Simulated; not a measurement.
# AlNH (doublet): wave-function methods side by side at distance Al1–N2 = 2.103 Å, 6-31G

Aim: climb from Hartree-Fock through coupled cluster and multireference methods for AlNH (doublet) at one geometry and basis, and see what each rung misses.

Computed with an electronic-structure code, Gaussian basis. Level: 6-31G, core rule «outside noble gas», up to 6 orbitals frozen.

The runs, in order: UHF; CCSD(T) on ROHF; CCSD(T) on UHF; BCCD(T) on ROHF; CISD; CCSDT(Q) on ROHF; CCSDT(Q) on UHF; CCSDTQ on ROHF; CCSDTQ on UHF; CASSCF and MRCISD+Q, 3 electrons in 3 orbitals; CASSCF and NEVPT2, 3 electrons in 3 orbitals; Full CI.

10 further runs of the same task are left out: 7 for a known fault of the program, 3 that didn't finish.

## 1. What is computed

The geometry derives from a PBE0/def2-TZVP stationary point (not a proven minimum). One bond is set to the value named and the two fragments are kept rigid.

3 atoms, charge 0, spin multiplicity 2.

Atoms are counted from 1 here; the program's logs count them from 0.

Bond lengths: Al1–N2 2.103 Å, N2–H3 1.016 Å. Angles: Al1–N2–H3 130.8°.

In the tables R marks a restricted open-shell determinant and U an unrestricted one; 'pair' is the active space of 3 electrons in 3 orbitals; energies count from the table's Hartree-Fock row.

## 2. UHF

File in.yaml:

```yaml
crystal:
  periodic: [false, false, false]
  atoms:
    - {symbol: Al, position_ang: [0.000000, 0.043158, 0.766806]}
    - {symbol: N, position_ang: [0.000000, -0.125497, -1.329421]}
    - {symbol: H, position_ang: [0.000000, 0.588650, -2.052506]}
basis:
  gaussian: {orbitals: 6-31G}
magnetization: {spin_polarized: true, initial_magnetization: 1}
hamiltonian: {xc: hf}
output: {orbitals: {seedname: orbitals}}
```

Started as:

```console
$ dft run in.yaml --threads 1 --pin off --events-out ev --progress --plain --max-ram 4096MiB --backend cpu
```

The program printed:

```text
Functional definition: HF
  name "HF"
  cite "Fock, Z. Phys. 61, 126 (1930) doi:10.1007/BF01340294"
  parent pbe
  exchange = exact_x
  correlation = 0
302 factors; integrals over basis functions are off by at most 2.8e-4 eV
mean field evaluation 1: about -8070.7466 eV, gradient 2.9e1 eV
mean field evaluation 2: about -8070.7681 eV, gradient 2.9e1 eV
mean field evaluation 4: about -8076.5243 eV, gradient 3.9e0 eV
mean field evaluation 8: about -8077.3357 eV, gradient 3.0e-1 eV
mean field evaluation 16: about -8077.3629 eV, gradient 2.8e-1 eV
mean field evaluation 32: about -8077.6010 eV, gradient 2.0e-5 eV
mean field evaluation 64: about -8077.2893 eV, gradient 1.0e0 eV
mean field evaluation 96: about -8077.5985 eV, gradient 5.4e-2 eV
mean field evaluation 128: about -8070.9397 eV, gradient 9.7e0 eV
mean field evaluation 160: about -8074.3423 eV, gradient 8.5e0 eV
mean field evaluation 192: about -8074.9356 eV, gradient 4.0e0 eV
mean field evaluation 224: about -8073.2229 eV, gradient 3.0e0 eV
mean field evaluation 256: about -8073.7364 eV, gradient 2.5e0 eV
mean field evaluation 288: about -8077.3239 eV, gradient 2.5e-1 eV
mean field evaluation 320: about -8077.3365 eV, gradient 4.0e-1 eV
mean field evaluation 352: about -8075.6647 eV, gradient 6.6e-1 eV
mean field -8077.60103764 eV, -296.8463629386 hartree, gradient 3.3e-6 eV, S^2 0.776992; 3 other end points of the search recorded, 0 dependent functions left out
reference -8077.60103764 eV, -296.8463629386 hartree; 11, 10 occupied and 13, 14 virtual orbitals, 302 factors
Total energy: -8077.60103764 eV, -296.8463629386 hartree
```

Wall time 0.49 s (1 thread of AMD EPYC 7R13, shared host).

From the report: ⟨S²⟩ of the determinant 0.777 (pure doublet: 0.75).

## 3. CCSD(T) on ROHF

in.yaml, as its differences from that of step 2:

```diff
@@ -8,4 +8,3 @@
   gaussian: {orbitals: 6-31G}
-magnetization: {spin_polarized: true, initial_magnetization: 1}
-hamiltonian: {xc: hf}
-output: {orbitals: {seedname: orbitals}}
+magnetization: {spin_polarized: false, initial_magnetization: 1}
+correlation: {method: ccsd_t, electrons: outside_noble_gas}
```

Same command.

The program printed, cut to the lines that bear on the results:

```text
Functional definition: HF
  name "HF"
  cite "Fock, Z. Phys. 61, 126 (1930) doi:10.1007/BF01340294"
  parent pbe
[...]
302 factors; integrals over basis functions are off by at most 2.8e-4 eV
[...]
mean field -8077.54122878 eV, -296.8441650035 hartree, gradient 3.2e-6 eV, S^2 0.750000; 8 other end points of the search recorded, 0 dependent functions left out
[...]
determinant -8077.54122878 eV, -296.8441650035 hartree, with singles and doubles -8081.30454807 eV, -296.9824644367 hartree
determinant -8077.24781415 eV, -296.8333822149 hartree, with singles and doubles -8081.13922370 eV, -296.9763888782 hartree
determinant -8077.54122878 eV, -296.8441650035 hartree, with singles and doubles -8081.30741427 eV, -296.9825697674 hartree
determinant -8077.24781415 eV, -296.8333822149 hartree, with singles and doubles -8081.15690626 eV, -296.9770387000 hartree
6 core orbitals not correlated: weight in the atoms' cores, before any rotation towards them, 1.000 or more for the frozen orbitals, at most 0.000 for the correlated occupied ones
reference -8077.54122878 eV, -296.8441650035 hartree; 5, 4 occupied and 13, 14 virtual orbitals, 302 factors
second order -3.09913317 eV of doubles, -0.02279650 eV of singles
cycle   1  -3.76618615 eV  change   -6.7e-7 eV  update   4.2e-6
perturbative correction -0.08278766 eV, -0.0030423905 hartree
Total energy: -8081.39020260 eV, -296.9856121824 hartree
```

Run time: 1.3 s. Hardware: 1 thread of AMD EPYC 7R13, shared host.

From the report: correlation -3.8490 eV; T1 0.032; largest double amplitude 0.08.

## 4. CCSD(T) on UHF

in.yaml, as its differences from that of step 3:

```diff
@@ -8,3 +8,3 @@
   gaussian: {orbitals: 6-31G}
-magnetization: {spin_polarized: false, initial_magnetization: 1}
+magnetization: {spin_polarized: true, initial_magnetization: 1}
 correlation: {method: ccsd_t, electrons: outside_noble_gas}
```

Same command.

The program printed, cut to the lines that bear on the results:

```text
Functional definition: HF
  name "HF"
  cite "Fock, Z. Phys. 61, 126 (1930) doi:10.1007/BF01340294"
  parent pbe
[...]
302 factors; integrals over basis functions are off by at most 2.8e-4 eV
[...]
mean field -8077.60103764 eV, -296.8463629386 hartree, gradient 1.5e-6 eV, S^2 0.776993; 21 other end points of the search recorded, 0 dependent functions left out
determinant -8077.60103764 eV, -296.8463629386 hartree, with singles and doubles -8081.30380233 eV, -296.9824370312 hartree
determinant -8077.34013440 eV, -296.8367749215 hartree, with singles and doubles -8081.14282843 eV, -296.9765213495 hartree
determinant -8075.86115148 eV, -296.7824233016 hartree, with singles and doubles -8080.18222641 eV, -296.9412198764 hartree
determinant -8075.86047889 eV, -296.7823985845 hartree, with singles and doubles -8080.36344733 eV, -296.9478796225 hartree
[...]
determinant -8074.56714141 eV, -296.7348693088 hartree, with singles and doubles -8077.62219767 eV, -296.8471405553 hartree
determinant -8074.52483806 eV, -296.7333146891 hartree, with singles and doubles -8078.00400119 eV, -296.8611715758 hartree
determinant -8077.60103764 eV, -296.8463629386 hartree, with singles and doubles -8081.30763533 eV, -296.9825778915 hartree
determinant -8077.34013440 eV, -296.8367749215 hartree, with singles and doubles -8081.15892958 eV, -296.9771130560 hartree
6 core orbitals not correlated: weight in the atoms' cores, before any rotation towards them, 1.000 or more for the frozen orbitals, at most 0.000 for the correlated occupied ones
reference -8077.60103764 eV, -296.8463629386 hartree; 5, 4 occupied and 13, 14 virtual orbitals, 302 factors
second order -3.07805951 eV of doubles, -0.00000000 eV of singles
cycle   1  -3.70659784 eV  change   -1.4e-7 eV  update   2.9e-6
perturbative correction -0.08231422 eV, -0.0030249917 hartree
Total energy: -8081.38994970 eV, -296.9856028885 hartree
```

Run time: 2.2 s. Hardware: 1 thread of AMD EPYC 7R13, shared host.

From the report: ⟨S²⟩ of the determinant 0.777 (pure doublet: 0.75); correlation -3.7889 eV; T1 0.029; largest double amplitude 0.08.

## 5. BCCD(T) on ROHF

in.yaml, as its differences from that of step 4:

```diff
@@ -8,3 +8,3 @@
   gaussian: {orbitals: 6-31G}
-magnetization: {spin_polarized: true, initial_magnetization: 1}
-correlation: {method: ccsd_t, electrons: outside_noble_gas}
+magnetization: {spin_polarized: false, initial_magnetization: 1}
+correlation: {method: bccd_t, electrons: outside_noble_gas}
```

Same command.

The program printed, cut to the lines that bear on the results:

```text
Functional definition: HF
  name "HF"
  cite "Fock, Z. Phys. 61, 126 (1930) doi:10.1007/BF01340294"
  parent pbe
[...]
302 factors; integrals over basis functions are off by at most 2.8e-4 eV
[...]
mean field -8077.54122878 eV, -296.8441650035 hartree, gradient 3.2e-6 eV, S^2 0.750000; 8 other end points of the search recorded, 0 dependent functions left out
[...]
determinant -8077.54122878 eV, -296.8441650035 hartree, with singles and doubles -8081.30454807 eV, -296.9824644367 hartree
determinant -8077.24781415 eV, -296.8333822149 hartree, with singles and doubles -8081.13922370 eV, -296.9763888782 hartree
determinant -8077.54122878 eV, -296.8441650035 hartree, with singles and doubles -8081.30741427 eV, -296.9825697674 hartree
determinant -8077.24781415 eV, -296.8333822149 hartree, with singles and doubles -8081.15690626 eV, -296.9770387000 hartree
6 core orbitals not correlated: weight in the atoms' cores, before any rotation towards them, 1.000 or more for the frozen orbitals, at most 0.000 for the correlated occupied ones
reference -8077.54122878 eV, -296.8441650035 hartree; 5, 4 occupied and 13, 14 virtual orbitals, 302 factors
second order -3.09913317 eV of doubles, -0.02279650 eV of singles
cycle   1  -3.74694870 eV  change    1.9e-2 eV  update   1.4e-2
[...]
cycle  11  -3.74726565 eV  change    7.4e-7 eV  update   8.1e-6
perturbative correction -0.10316563 eV, -0.0037912671 hartree
Total energy: -8081.39166006 eV, -296.9856657434 hartree
```

Run time: 1.3 s. Hardware: 1 thread of AMD EPYC 7R13, shared host.

From the report: correlation -3.8504 eV; largest double amplitude 0.08.

## 6. CISD

in.yaml, as its differences from that of step 5:

```diff
@@ -9,2 +9,2 @@
 magnetization: {spin_polarized: false, initial_magnetization: 1}
-correlation: {method: bccd_t, electrons: outside_noble_gas}
+correlation: {active_space: {ras: {orbitals: [4, 1, 13], electrons: 9, max_holes: 2, max_particles: 2}, fixed_orbitals: true}}
```

Same command.

The program printed, cut to the lines that bear on the results:

```text
Functional definition: HF
  name "HF"
  cite "Fock, Z. Phys. 61, 126 (1930) doi:10.1007/BF01340294"
  parent pbe
[...]
302 factors; integrals over basis functions are off by at most 2.8e-4 eV
[...]
mean field -8077.54122878 eV, -296.8441650035 hartree, gradient 3.2e-6 eV, S^2 0.750000; 8 other end points of the search recorded, 0 dependent functions left out
reference -8077.54122878 eV, -296.8441650035 hartree; 11, 10 occupied and 13, 14 virtual orbitals, 302 factors
state -8081.05271146 eV, -296.9732096121 hartree
Total energy: -8081.05271146 eV, -296.9732096121 hartree
```

Wall time 0.54 s (1 thread of AMD EPYC 7R13, shared host).

From the report: 4,292 determinants.

## 7. CCSDT(Q) on ROHF

in.yaml, as its differences from that of step 6:

```diff
@@ -9,2 +9,2 @@
 magnetization: {spin_polarized: false, initial_magnetization: 1}
-correlation: {active_space: {ras: {orbitals: [4, 1, 13], electrons: 9, max_holes: 2, max_particles: 2}, fixed_orbitals: true}}
+correlation: {method: ccsdt_q, electrons: outside_noble_gas}
```

Launched as before.

The program printed, cut to the lines that bear on the results:

```text
Functional definition: HF
  name "HF"
  cite "Fock, Z. Phys. 61, 126 (1930) doi:10.1007/BF01340294"
  parent pbe
[...]
509 factors; integrals over basis functions are off by at most 1.6e-7 eV
[...]
mean field -8077.54126689 eV, -296.8441664040 hartree, gradient 3.2e-6 eV, S^2 0.750000; 8 other end points of the search recorded, 0 dependent functions left out
[...]
determinant -8077.54126689 eV, -296.8441664040 hartree, with singles and doubles -8081.30459733 eV, -296.9824662470 hartree
determinant -8077.24784075 eV, -296.8333831924 hartree, with singles and doubles -8081.13925560 eV, -296.9763900505 hartree
determinant -8077.54126689 eV, -296.8441664040 hartree, with singles and doubles -8081.30746360 eV, -296.9825715803 hartree
determinant -8077.24784075 eV, -296.8333831924 hartree, with singles and doubles -8081.15693990 eV, -296.9770399366 hartree
6 core orbitals not correlated: weight in the atoms' cores, before any rotation towards them, 1.000 or more for the frozen orbitals, at most 0.000 for the correlated occupied ones
reference -8077.54126689 eV, -296.8441664040 hartree; 5, 4 occupied and 13, 14 virtual orbitals, 509 factors
second order -3.09917431 eV of doubles, -0.02279622 eV of singles
cycle   1  -3.45115365 eV  change   -3.3e-1 eV  update   9.5e-2
[...]
cycle  27  -3.86577516 eV  change   -1.3e-7 eV  update   7.5e-7
perturbative correction -0.01218427 eV, -0.0004477637 hartree
Total energy: -8081.41922632 eV, -296.9866787846 hartree
```

Run time: 3.3 s. Hardware: 1 thread of AMD EPYC 7R13, shared host.

From the report: correlation -3.8780 eV; T1 0.033; largest double amplitude 0.09.

## 8. CCSDT(Q) on UHF

in.yaml, as its differences from that of step 7:

```diff
@@ -8,3 +8,3 @@
   gaussian: {orbitals: 6-31G}
-magnetization: {spin_polarized: false, initial_magnetization: 1}
+magnetization: {spin_polarized: true, initial_magnetization: 1}
 correlation: {method: ccsdt_q, electrons: outside_noble_gas}
```

Same command.

The program printed, cut to the lines that bear on the results:

```text
Functional definition: HF
  name "HF"
  cite "Fock, Z. Phys. 61, 126 (1930) doi:10.1007/BF01340294"
  parent pbe
[...]
509 factors; integrals over basis functions are off by at most 1.6e-7 eV
[...]
mean field -8077.60107516 eV, -296.8463643176 hartree, gradient 2.4e-6 eV, S^2 0.776993; 21 other end points of the search recorded, 0 dependent functions left out
determinant -8077.60107516 eV, -296.8463643176 hartree, with singles and doubles -8081.30385164 eV, -296.9824388433 hartree
determinant -8077.34016184 eV, -296.8367759300 hartree, with singles and doubles -8081.14286049 eV, -296.9765225276 hartree
determinant -8075.86121158 eV, -296.7824255103 hartree, with singles and doubles -8080.18206811 eV, -296.9412140588 hartree
determinant -8075.86053534 eV, -296.7824006589 hartree, with singles and doubles -8080.36391560 eV, -296.9478968310 hartree
[...]
determinant -8074.52488072 eV, -296.7333162569 hartree, with singles and doubles -8078.00406583 eV, -296.8611739515 hartree
determinant -8077.60107516 eV, -296.8463643176 hartree, with singles and doubles -8081.30768464 eV, -296.9825797035 hartree
determinant -8077.34016184 eV, -296.8367759300 hartree, with singles and doubles -8081.15896226 eV, -296.9771142567 hartree
6 core orbitals not correlated: weight in the atoms' cores, before any rotation towards them, 1.000 or more for the frozen orbitals, at most 0.000 for the correlated occupied ones
reference -8077.60107516 eV, -296.8463643176 hartree; 5, 4 occupied and 13, 14 virtual orbitals, 509 factors
second order -3.07809995 eV of doubles, -0.00000000 eV of singles
cycle   1  -3.39651834 eV  change   -3.2e-1 eV  update   9.3e-2
[...]
cycle  26  -3.80613054 eV  change   -7.9e-7 eV  update   7.2e-7
perturbative correction -0.01453753 eV, -0.0005342445 hartree
Total energy: -8081.42174324 eV, -296.9867712796 hartree
```

Run time: 4.8 s. Hardware: 1 thread of AMD EPYC 7R13, shared host.

From the report: ⟨S²⟩ of the determinant 0.777 (pure doublet: 0.75); correlation -3.8207 eV; T1 0.030; largest double amplitude 0.08.

## 9. CCSDTQ on ROHF

in.yaml, as its differences from that of step 8:

```diff
@@ -8,3 +8,3 @@
   gaussian: {orbitals: 6-31G}
-magnetization: {spin_polarized: true, initial_magnetization: 1}
-correlation: {method: ccsdt_q, electrons: outside_noble_gas}
+magnetization: {spin_polarized: false, initial_magnetization: 1}
+correlation: {method: ccsdtq, electrons: outside_noble_gas}
```

Started as:

```console
$ dft run in.yaml --threads 2 --pin off --events-out ev --progress --plain --max-ram 24576MiB --backend cuda --devices 0, --max-vram 18GiB
```

The program printed, cut to the lines that bear on the results:

```text
Functional definition: HF
  name "HF"
  cite "Fock, Z. Phys. 61, 126 (1930) doi:10.1007/BF01340294"
  parent pbe
[...]
509 factors; integrals over basis functions are off by at most 1.6e-7 eV
[...]
mean field -8077.54126689 eV, -296.8441664040 hartree, gradient 3.2e-6 eV, S^2 0.750000; 8 other end points of the search recorded, 0 dependent functions left out
[...]
determinant -8077.54126689 eV, -296.8441664040 hartree, with singles and doubles -8081.30459712 eV, -296.9824662392 hartree
determinant -8077.24784075 eV, -296.8333831924 hartree, with singles and doubles -8081.13925549 eV, -296.9763900465 hartree
determinant -8077.54126689 eV, -296.8441664040 hartree, with singles and doubles -8081.30746369 eV, -296.9825715838 hartree
determinant -8077.24784075 eV, -296.8333831924 hartree, with singles and doubles -8081.15693918 eV, -296.9770399098 hartree
6 core orbitals not correlated: weight in the atoms' cores, before any rotation towards them, 1.000 or more for the frozen orbitals, at most 0.000 for the correlated occupied ones
reference -8077.54126689 eV, -296.8441664040 hartree; 5, 4 occupied and 13, 14 virtual orbitals, 509 factors
second order -3.09917431 eV of doubles, -0.02279622 eV of singles
cycle   1  -3.45115501 eV  change   -3.3e-1 eV  update   9.5e-2
[...]
cycle  27  -3.87876117 eV  change    6.3e-8 eV  update   1.1e-6
Total energy: -8081.42002806 eV, -296.9867082479 hartree
```

It took 23 s on 1 × H100 (card shared with other runs) with 2 threads of AMD EPYC 7R13, shared host; peak host memory 0.83 GiB.

From the report: correlation -3.8788 eV; T1 0.033; largest double amplitude 0.09.

## 10. CCSDTQ on UHF

in.yaml, as its differences from that of step 9:

```diff
@@ -8,3 +8,3 @@
   gaussian: {orbitals: 6-31G}
-magnetization: {spin_polarized: false, initial_magnetization: 1}
+magnetization: {spin_polarized: true, initial_magnetization: 1}
 correlation: {method: ccsdtq, electrons: outside_noble_gas}
```

Same command.

The program printed, cut to the lines that bear on the results:

```text
Functional definition: HF
  name "HF"
  cite "Fock, Z. Phys. 61, 126 (1930) doi:10.1007/BF01340294"
  parent pbe
[...]
509 factors; integrals over basis functions are off by at most 1.6e-7 eV
[...]
mean field -8077.60107516 eV, -296.8463643176 hartree, gradient 1.9e-6 eV, S^2 0.776993; 21 other end points of the search recorded, 0 dependent functions left out
determinant -8077.60107516 eV, -296.8463643176 hartree, with singles and doubles -8081.30385124 eV, -296.9824388286 hartree
determinant -8077.34016184 eV, -296.8367759300 hartree, with singles and doubles -8081.14286021 eV, -296.9765225175 hartree
determinant -8075.86121158 eV, -296.7824255103 hartree, with singles and doubles -8080.18210487 eV, -296.9412154098 hartree
determinant -8075.86053534 eV, -296.7824006589 hartree, with singles and doubles -8080.36390735 eV, -296.9478965279 hartree
[...]
determinant -8074.56722793 eV, -296.7348724881 hartree, with singles and doubles -8077.62228456 eV, -296.8471437484 hartree
determinant -8074.52488072 eV, -296.7333162569 hartree, with singles and doubles -8078.00406440 eV, -296.8611738988 hartree
determinant -8077.60107516 eV, -296.8463643176 hartree, with singles and doubles -8081.30768443 eV, -296.9825796956 hartree
determinant -8077.34016184 eV, -296.8367759300 hartree, with singles and doubles -8081.15896196 eV, -296.9771142457 hartree
6 core orbitals not correlated: weight in the atoms' cores, before any rotation towards them, 1.000 or more for the frozen orbitals, at most 0.000 for the correlated occupied ones
reference -8077.60107516 eV, -296.8463643176 hartree; 5, 4 occupied and 13, 14 virtual orbitals, 509 factors
second order -3.07809989 eV of doubles, -0.00000000 eV of singles
cycle   1  -3.39651957 eV  change   -3.2e-1 eV  update   9.3e-2
[...]
cycle  26  -3.81915598 eV  change    5.0e-7 eV  update   8.5e-7
Total energy: -8081.42023114 eV, -296.9867157110 hartree
```

It took 69 s on 1 × H100 (card shared with other runs) with 2 threads of AMD EPYC 7R13, shared host; peak host memory 0.85 GiB.

From the report: ⟨S²⟩ of the determinant 0.777 (pure doublet: 0.75); correlation -3.8192 eV; T1 0.030; largest double amplitude 0.08.

(Continued in part 2 of 2.)
